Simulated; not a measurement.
# BSiCl (singlet): PBE, r2SCAN, PBE0, B3LYP, wB97M-V, B2PLYP, RKS PBE0 over vertical spin and charge gaps and displaced geometries, cc-pVDZ, part 3 of 4

Gaussian basis; cc-pVDZ, all electrons in the functionals, frozen cores in the correlation of double hybrids and RPA.

### 17 B3LYP, charge 0, triplet

Input file in.yaml:

```yaml
crystal:
  periodic: [false, false, false]
  atoms:
    - {symbol: Cl, position_ang: [0.000000, 0.000000, 1.755629]}
    - {symbol: B, position_ang: [0.000000, 0.000000, 0.070266]}
    - {symbol: Si, position_ang: [0.000000, 0.000000, -1.825895]}
basis:
  gaussian: {orbitals: cc-pVDZ}
magnetization: {spin_polarized: true, initial_magnetization: 2}
hamiltonian: {xc: {name: B3LYP}}
```

Launch:

```bash
dft run in.yaml --threads 1 --pin off --events-out ev --progress --plain --max-ram 2393MiB
```

Standard output, shortened:

```text
Functional definition: B3LYP
  name "B3LYP"
  cite "Stephens, Devlin, Chabalowski & Frisch, J. Phys. Chem. 98, 11623 (1994) doi:10.1021/j100096a001"
  cite "Becke, Phys. Rev. A 38, 3098 (1988) doi:10.1103/PhysRevA.38.3098"
  cite "Lee, Yang & Parr, Phys. Rev. B 37, 785 (1988) doi:10.1103/PhysRevB.37.785"
  cite "Vosko, Wilk & Nusair, Can. J. Phys. 58, 1200 (1980) doi:10.1139/p80-159"
[...]
512 factors; integrals over basis functions are off by at most 1.1e-3 eV
[...]
mean field -21075.38973245 eV, -774.5062872552 hartree, gradient 2.9e-5 eV, S^2 2.006330; 0 other end points of the search recorded, 0 dependent functions left out
reference -21075.38993032 eV, -774.5062945268 hartree; 19, 17 occupied and 31, 33 virtual orbitals, 512 factors
Total energy: -21075.38993032 eV, -774.5062945268 hartree
```

Run time: 7.5 s. Hardware: 1 thread of Intel Xeon at 2.50GHz, shared host.

From the report: ⟨S²⟩ of the determinant 2.006 (pure triplet: 2.00).

From charge 0, singlet: -4.0 kcal/mol.

### 18 B3LYP, charge 1, doublet

Changes to in.yaml since step 17:

```diff
@@ -8,3 +8,4 @@
   gaussian: {orbitals: cc-pVDZ}
-magnetization: {spin_polarized: true, initial_magnetization: 2}
+total_charge: 1
+magnetization: {spin_polarized: true, initial_magnetization: 1}
 hamiltonian: {xc: {name: B3LYP}}
```

The command is unchanged.

Standard output, shortened:

```text
Functional definition: B3LYP
  name "B3LYP"
  cite "Stephens, Devlin, Chabalowski & Frisch, J. Phys. Chem. 98, 11623 (1994) doi:10.1021/j100096a001"
  cite "Becke, Phys. Rev. A 38, 3098 (1988) doi:10.1103/PhysRevA.38.3098"
  cite "Lee, Yang & Parr, Phys. Rev. B 37, 785 (1988) doi:10.1103/PhysRevB.37.785"
  cite "Vosko, Wilk & Nusair, Can. J. Phys. 58, 1200 (1980) doi:10.1139/p80-159"
[...]
512 factors; integrals over basis functions are off by at most 1.1e-3 eV
[...]
mean field -21067.09377352 eV, -774.2014163876 hartree, gradient 1.9e-5 eV, S^2 0.753103; 2 other end points of the search recorded, 0 dependent functions left out
reference -21067.09396552 eV, -774.2014234437 hartree; 18, 17 occupied and 32, 33 virtual orbitals, 512 factors
Total energy: -21067.09396552 eV, -774.2014234437 hartree
```

It took 11 s on 1 thread of Intel Xeon at 2.50GHz, shared host.

From the report: ⟨S²⟩ of the determinant 0.753 (pure doublet: 0.75).

From charge 0, singlet: +187.3 kcal/mol.

### 19 B3LYP, displaced geometry v1

Input file in.yaml:

```yaml
crystal:
  periodic: [false, false, false]
  atoms:
    - {symbol: Cl, position_ang: [-0.015433, -0.009008, 1.777269]}
    - {symbol: B, position_ang: [-0.016266, -0.025151, 0.080753]}
    - {symbol: Si, position_ang: [0.031698, 0.034159, -1.858022]}
basis:
  gaussian: {orbitals: cc-pVDZ}
magnetization: {spin_polarized: true, initial_magnetization: 0}
hamiltonian: {xc: {name: B3LYP}}
```

Same command.

Standard output, shortened:

```text
Functional definition: B3LYP
  name "B3LYP"
  cite "Stephens, Devlin, Chabalowski & Frisch, J. Phys. Chem. 98, 11623 (1994) doi:10.1021/j100096a001"
  cite "Becke, Phys. Rev. A 38, 3098 (1988) doi:10.1103/PhysRevA.38.3098"
  cite "Lee, Yang & Parr, Phys. Rev. B 37, 785 (1988) doi:10.1103/PhysRevB.37.785"
  cite "Vosko, Wilk & Nusair, Can. J. Phys. 58, 1200 (1980) doi:10.1139/p80-159"
[...]
512 factors; integrals over basis functions are off by at most 1.0e-3 eV
[...]
mean field -21075.21154009 eV, -774.4997388070 hartree, gradient 3.4e-6 eV, S^2 1.004958; 8 other end points of the search recorded, 0 dependent functions left out
reference -21075.21173744 eV, -774.4997460594 hartree; 18, 18 occupied and 32, 32 virtual orbitals, 512 factors
Total energy: -21075.21173744 eV, -774.4997460594 hartree
```

Run time: 30 s. Hardware: 1 thread of Intel Xeon at 2.50GHz, shared host.

From the report: ⟨S²⟩ of the determinant 1.005 (pure singlet: 0.00). The determinant is far from a pure spin state, so its energy mixes those of several spin states (harmless only where they are near-degenerate, as at dissociation).

From charge 0, singlet: +0.1 kcal/mol.

### 20 B3LYP, displaced geometry v2

Input file in.yaml:

```yaml
crystal:
  periodic: [false, false, false]
  atoms:
    - {symbol: Cl, position_ang: [0.084376, 0.005225, 1.750627]}
    - {symbol: B, position_ang: [-0.080498, 0.013599, 0.076857]}
    - {symbol: Si, position_ang: [-0.003878, -0.018825, -1.827484]}
basis:
  gaussian: {orbitals: cc-pVDZ}
magnetization: {spin_polarized: true, initial_magnetization: 0}
hamiltonian: {xc: {name: B3LYP}}
```

The command is unchanged.

Standard output, shortened:

```text
Functional definition: B3LYP
  name "B3LYP"
  cite "Stephens, Devlin, Chabalowski & Frisch, J. Phys. Chem. 98, 11623 (1994) doi:10.1021/j100096a001"
  cite "Becke, Phys. Rev. A 38, 3098 (1988) doi:10.1103/PhysRevA.38.3098"
  cite "Lee, Yang & Parr, Phys. Rev. B 37, 785 (1988) doi:10.1103/PhysRevB.37.785"
  cite "Vosko, Wilk & Nusair, Can. J. Phys. 58, 1200 (1980) doi:10.1139/p80-159"
[...]
512 factors; integrals over basis functions are off by at most 1.0e-3 eV
[...]
mean field -21075.19992732 eV, -774.4993120454 hartree, gradient 9.1e-6 eV, S^2 1.005123; 10 other end points of the search recorded, 0 dependent functions left out
reference -21075.20012431 eV, -774.4993192848 hartree; 18, 18 occupied and 32, 32 virtual orbitals, 512 factors
Total energy: -21075.20012431 eV, -774.4993192848 hartree
```

Wall time 64 s (1 thread of Intel Xeon at 2.50GHz, shared host).

From the report: ⟨S²⟩ of the determinant 1.005 (pure singlet: 0.00). The determinant is far from a pure spin state, so its energy mixes those of several spin states (harmless only where they are near-degenerate, as at dissociation).

From charge 0, singlet: +0.3 kcal/mol.

### 21 wB97M-V, charge 0, singlet

Input file in.yaml:

```yaml
crystal:
  periodic: [false, false, false]
  atoms:
    - {symbol: Cl, position_ang: [0.000000, 0.000000, 1.755629]}
    - {symbol: B, position_ang: [0.000000, 0.000000, 0.070266]}
    - {symbol: Si, position_ang: [0.000000, 0.000000, -1.825895]}
basis:
  gaussian: {orbitals: cc-pVDZ}
magnetization: {spin_polarized: true, initial_magnetization: 0}
hamiltonian: {xc: {name: wB97M-V}}
output: {forces: true, orbitals: {seedname: orbitals}}
```

Launched as before.

Standard output:

```text
Functional definition: wB97M-V
  name "wB97M-V"
  cite "Mardirossian & Head-Gordon, J. Chem. Phys. 144, 214110 (2016) doi:10.1063/1.4952647"
  cite "Becke, J. Chem. Phys. 107, 8554 (1997) doi:10.1063/1.475007"
  cite "Vydrov & Van Voorhis, J. Chem. Phys. 133, 244103 (2010) doi:10.1063/1.3521275"
  # Of w^i u^j: cxij and so on, Table III.
  parameter omega = 0.3/bohr
  parameter cx = 0.15
  parameter cx01 = 1.007
  parameter cx10 = 0.259
  parameter css00 = 0.443
  parameter css04 = -1.437
  parameter css10 = -4.535
  parameter css20 = -3.390
  parameter css43 = 4.278
  parameter cos00 = 1.000
  parameter cos10 = 1.358
  parameter cos20 = 2.924
  parameter cos21 = -8.812
  parameter cos60 = -1.390
  parameter cos61 = 9.142
  parameter b = 6.0
  parameter c = 0.01
  gx(w, u) = 1 - cx + cx01*u + cx10*w
  gss(w, u) = css00 + css04*u^4 + css10*w + css20*w^2 + css43*w^4*u^3
  gos(w, u) = cos00 + cos10*w + (cos20 + cos21*u)*w^2 + (cos60 + cos61*u)*w^6
  exchange = spin_sum(e_x_unif_sr(omega)*gx(b97_w, b97_u_x)) + cx*exact_x_sr(omega) + exact_x_lr(omega)
  correlation = spin_sum(e_c_pw_mod_same_spin*gss(b97_w, b97_u_same))
      + integral(e_c_pw_mod_opposite_spin*gos(b97_w_opposite, b97_u_opposite)) + vv10(b, c)
512 factors; integrals over basis functions are off by at most 1.1e-3 eV
148 factors; integrals over basis functions are off by at most 1.7e-5 eV
mean field evaluation 1: about -21072.0730 eV, gradient 5.0e0 eV
mean field evaluation 2: about -21072.3209 eV, gradient 1.6e0 eV
mean field evaluation 4: about -21072.3566 eV, gradient 2.5e-1 eV
mean field evaluation 8: about -21072.4014 eV, gradient 3.1e-2 eV
mean field evaluation 16: about -21072.4684 eV, gradient 4.5e-1 eV
mean field evaluation 32: about -21072.3232 eV, gradient 5.5e-1 eV
mean field -21072.81568733 eV, -774.4116928419 hartree, gradient 1.8e-5 eV, S^2 1.001744; 5 other end points of the search recorded, 0 dependent functions left out
the calculation of the forces begins
reference -21072.81571686 eV, -774.4116939270 hartree; 18, 18 occupied and 32, 32 virtual orbitals, 512 factors
Total energy: -21072.81571686 eV, -774.4116939270 hartree
Atom 0 at     0.000000     0.000000     1.755629 Å, force     0.000000     0.000000     0.666714 eV/Å
Atom 1 at     0.000000     0.000000     0.070266 Å, force     0.000000    -0.000000    -0.731842 eV/Å
Atom 2 at     0.000000     0.000000    -1.825895 Å, force    -0.000000     0.000000     0.065129 eV/Å
Dipole moment:    -0.000000    -0.000000     0.225336 e Å
```

Run time: 77 s. Hardware: 1 thread of Intel Xeon at 2.50GHz, shared host.

From the report: ⟨S²⟩ of the determinant 1.002 (pure singlet: 0.00). The determinant is far from a pure spin state, so its energy mixes those of several spin states (harmless only where they are near-degenerate, as at dissociation).

### 22 wB97M-V, charge 0, triplet

Changes to in.yaml since step 21:

```diff
@@ -8,3 +8,3 @@
   gaussian: {orbitals: cc-pVDZ}
-magnetization: {spin_polarized: true, initial_magnetization: 0}
+magnetization: {spin_polarized: true, initial_magnetization: 2}
 hamiltonian: {xc: {name: wB97M-V}}
```

Launched as before.

Standard output:

```text
Functional definition: wB97M-V
  name "wB97M-V"
  cite "Mardirossian & Head-Gordon, J. Chem. Phys. 144, 214110 (2016) doi:10.1063/1.4952647"
  cite "Becke, J. Chem. Phys. 107, 8554 (1997) doi:10.1063/1.475007"
  cite "Vydrov & Van Voorhis, J. Chem. Phys. 133, 244103 (2010) doi:10.1063/1.3521275"
  # Of w^i u^j: cxij and so on, Table III.
  parameter omega = 0.3/bohr
  parameter cx = 0.15
  parameter cx01 = 1.007
  parameter cx10 = 0.259
  parameter css00 = 0.443
  parameter css04 = -1.437
  parameter css10 = -4.535
  parameter css20 = -3.390
  parameter css43 = 4.278
  parameter cos00 = 1.000
  parameter cos10 = 1.358
  parameter cos20 = 2.924
  parameter cos21 = -8.812
  parameter cos60 = -1.390
  parameter cos61 = 9.142
  parameter b = 6.0
  parameter c = 0.01
  gx(w, u) = 1 - cx + cx01*u + cx10*w
  gss(w, u) = css00 + css04*u^4 + css10*w + css20*w^2 + css43*w^4*u^3
  gos(w, u) = cos00 + cos10*w + (cos20 + cos21*u)*w^2 + (cos60 + cos61*u)*w^6
  exchange = spin_sum(e_x_unif_sr(omega)*gx(b97_w, b97_u_x)) + cx*exact_x_sr(omega) + exact_x_lr(omega)
  correlation = spin_sum(e_c_pw_mod_same_spin*gss(b97_w, b97_u_same))
      + integral(e_c_pw_mod_opposite_spin*gos(b97_w_opposite, b97_u_opposite)) + vv10(b, c)
512 factors; integrals over basis functions are off by at most 1.1e-3 eV
148 factors; integrals over basis functions are off by at most 1.7e-5 eV
mean field evaluation 1: about -21072.7660 eV, gradient 4.9e0 eV
mean field evaluation 2: about -21073.0296 eV, gradient 1.4e0 eV
mean field evaluation 4: about -21073.0716 eV, gradient 2.4e-1 eV
mean field evaluation 8: about -21073.1230 eV, gradient 2.5e-2 eV
mean field evaluation 16: about -21073.1230 eV, gradient 4.9e-5 eV
mean field -21073.12303051 eV, -774.4229874955 hartree, gradient 4.9e-5 eV, S^2 2.003111; 0 other end points of the search recorded, 0 dependent functions left out
the calculation of the forces begins
reference -21073.12305979 eV, -774.4229885714 hartree; 19, 17 occupied and 31, 33 virtual orbitals, 512 factors
Total energy: -21073.12305979 eV, -774.4229885714 hartree
Atom 0 at     0.000000     0.000000     1.755629 Å, force    -0.000000     0.000000     0.749344 eV/Å
Atom 1 at     0.000000     0.000000     0.070266 Å, force    -0.000000    -0.000000    -0.880197 eV/Å
Atom 2 at     0.000000     0.000000    -1.825895 Å, force    -0.000000     0.000000     0.130853 eV/Å
Dipole moment:    -0.000000    -0.000000     0.212671 e Å
```

Run time: 26 s. Hardware: 1 thread of Intel Xeon at 2.50GHz, shared host.

From the report: ⟨S²⟩ of the determinant 2.003 (pure triplet: 2.00).

From charge 0, singlet: -7.1 kcal/mol.

### 23 wB97M-V, charge 1, doublet

Changes to in.yaml since step 22:

```diff
@@ -8,3 +8,4 @@
   gaussian: {orbitals: cc-pVDZ}
-magnetization: {spin_polarized: true, initial_magnetization: 2}
+total_charge: 1
+magnetization: {spin_polarized: true, initial_magnetization: 1}
 hamiltonian: {xc: {name: wB97M-V}}
```

Same command.

Standard output:

```text
Functional definition: wB97M-V
  name "wB97M-V"
  cite "Mardirossian & Head-Gordon, J. Chem. Phys. 144, 214110 (2016) doi:10.1063/1.4952647"
  cite "Becke, J. Chem. Phys. 107, 8554 (1997) doi:10.1063/1.475007"
  cite "Vydrov & Van Voorhis, J. Chem. Phys. 133, 244103 (2010) doi:10.1063/1.3521275"
  # Of w^i u^j: cxij and so on, Table III.
  parameter omega = 0.3/bohr
  parameter cx = 0.15
  parameter cx01 = 1.007
  parameter cx10 = 0.259
  parameter css00 = 0.443
  parameter css04 = -1.437
  parameter css10 = -4.535
  parameter css20 = -3.390
  parameter css43 = 4.278
  parameter cos00 = 1.000
  parameter cos10 = 1.358
  parameter cos20 = 2.924
  parameter cos21 = -8.812
  parameter cos60 = -1.390
  parameter cos61 = 9.142
  parameter b = 6.0
  parameter c = 0.01
  gx(w, u) = 1 - cx + cx01*u + cx10*w
  gss(w, u) = css00 + css04*u^4 + css10*w + css20*w^2 + css43*w^4*u^3
  gos(w, u) = cos00 + cos10*w + (cos20 + cos21*u)*w^2 + (cos60 + cos61*u)*w^6
  exchange = spin_sum(e_x_unif_sr(omega)*gx(b97_w, b97_u_x)) + cx*exact_x_sr(omega) + exact_x_lr(omega)
  correlation = spin_sum(e_c_pw_mod_same_spin*gss(b97_w, b97_u_same))
      + integral(e_c_pw_mod_opposite_spin*gos(b97_w_opposite, b97_u_opposite)) + vv10(b, c)
512 factors; integrals over basis functions are off by at most 1.1e-3 eV
148 factors; integrals over basis functions are off by at most 1.7e-5 eV
mean field evaluation 1: about -21062.4464 eV, gradient 1.7e1 eV
mean field evaluation 2: about -21063.9742 eV, gradient 1.3e1 eV
mean field evaluation 4: about -21064.9011 eV, gradient 9.2e-1 eV
mean field evaluation 8: about -21064.9566 eV, gradient 2.4e-2 eV
mean field evaluation 16: about -21064.9566 eV, gradient 6.5e-5 eV
mean field -21064.95663303 eV, -774.1228779233 hartree, gradient 6.5e-5 eV, S^2 0.751699; 1 other end points of the search recorded, 0 dependent functions left out
the calculation of the forces begins
reference -21064.95666400 eV, -774.1228790617 hartree; 18, 17 occupied and 32, 33 virtual orbitals, 512 factors
Total energy: -21064.95666400 eV, -774.1228790617 hartree
Atom 0 at     0.000000     0.000000     1.755629 Å, force    -0.000000     0.000000    -1.441284 eV/Å
Atom 1 at     0.000000     0.000000     0.070266 Å, force    -0.000000    -0.000000     3.789598 eV/Å
Atom 2 at     0.000000     0.000000    -1.825895 Å, force    -0.000000    -0.000000    -2.348314 eV/Å
Dipole moment:     0.000000     0.000000    -0.612237 e Å
```

Run time: 18 s. Hardware: 1 thread of Intel Xeon at 2.50GHz, shared host.

From the report: ⟨S²⟩ of the determinant 0.752 (pure doublet: 0.75).

From charge 0, singlet: +181.2 kcal/mol.

### 24 B2PLYP, charge 0, singlet

Input file in.yaml:

```yaml
crystal:
  periodic: [false, false, false]
  atoms:
    - {symbol: Cl, position_ang: [0.000000, 0.000000, 1.755629]}
    - {symbol: B, position_ang: [0.000000, 0.000000, 0.070266]}
    - {symbol: Si, position_ang: [0.000000, 0.000000, -1.825895]}
basis:
  gaussian: {orbitals: cc-pVDZ}
magnetization: {spin_polarized: true, initial_magnetization: 0}
hamiltonian: {xc: {name: B2PLYP}}
correlation: {electrons: outside_noble_gas}
```

The command is unchanged.

Standard output, shortened:

```text
Functional definition: B2PLYP
  name "B2PLYP"
  cite "Grimme, J. Chem. Phys. 124, 034108 (2006) doi:10.1063/1.2148954"
  cite "Becke, Phys. Rev. A 38, 3098 (1988) doi:10.1103/PhysRevA.38.3098"
  cite "Lee, Yang & Parr, Phys. Rev. B 37, 785 (1988) doi:10.1103/PhysRevB.37.785"
[...]
512 factors; integrals over basis functions are off by at most 1.1e-3 eV
[...]
mean field -21063.62341756 eV, -774.0738831587 hartree, gradient 1.7e-6 eV, S^2 1.007803; 6 other end points of the search recorded, 0 dependent functions left out
11 core orbitals not correlated: weight in the atoms' cores, before any rotation towards them, 1.000 or more for the frozen orbitals, at most 0.000 for the correlated occupied ones
reference -21063.62354256 eV, -774.0738877521 hartree; 7, 7 occupied and 32, 32 virtual orbitals, 512 factors
second order -9.10897952 eV of doubles, -0.00000000 eV of singles
Total energy: -21066.08296703 eV, -774.1642699343 hartree
```

It took 31 s on 1 thread of Intel Xeon at 2.50GHz, shared host.

From the report: ⟨S²⟩ of the determinant 1.008 (pure singlet: 0.00). The determinant is far from a pure spin state, so its energy mixes those of several spin states (harmless only where they are near-degenerate, as at dissociation).

### 25 B2PLYP, charge 0, triplet

Changes to in.yaml since step 24:

```diff
@@ -8,3 +8,3 @@
   gaussian: {orbitals: cc-pVDZ}
-magnetization: {spin_polarized: true, initial_magnetization: 0}
+magnetization: {spin_polarized: true, initial_magnetization: 2}
 hamiltonian: {xc: {name: B2PLYP}}
```

The command is unchanged.

Standard output, shortened:

```text
Functional definition: B2PLYP
  name "B2PLYP"
  cite "Grimme, J. Chem. Phys. 124, 034108 (2006) doi:10.1063/1.2148954"
  cite "Becke, Phys. Rev. A 38, 3098 (1988) doi:10.1103/PhysRevA.38.3098"
  cite "Lee, Yang & Parr, Phys. Rev. B 37, 785 (1988) doi:10.1103/PhysRevB.37.785"
[...]
512 factors; integrals over basis functions are off by at most 1.1e-3 eV
[...]
mean field -21063.83868358 eV, -774.0817940388 hartree, gradient 6.9e-6 eV, S^2 2.010485; 0 other end points of the search recorded, 0 dependent functions left out
11 core orbitals not correlated: weight in the atoms' cores, before any rotation towards them, 1.000 or more for the frozen orbitals, at most 0.000 for the correlated occupied ones
reference -21063.83880889 eV, -774.0817986440 hartree; 8, 6 occupied and 31, 33 virtual orbitals, 512 factors
second order -9.05565747 eV of doubles, -0.00000000 eV of singles
Total energy: -21066.28383641 eV, -774.1716517479 hartree
```

Wall time 12 s (1 thread of Intel Xeon at 2.50GHz, shared host).

From the report: ⟨S²⟩ of the determinant 2.010 (pure triplet: 2.00).

From charge 0, singlet: -4.6 kcal/mol.

(Continued in part 4 of 4.)
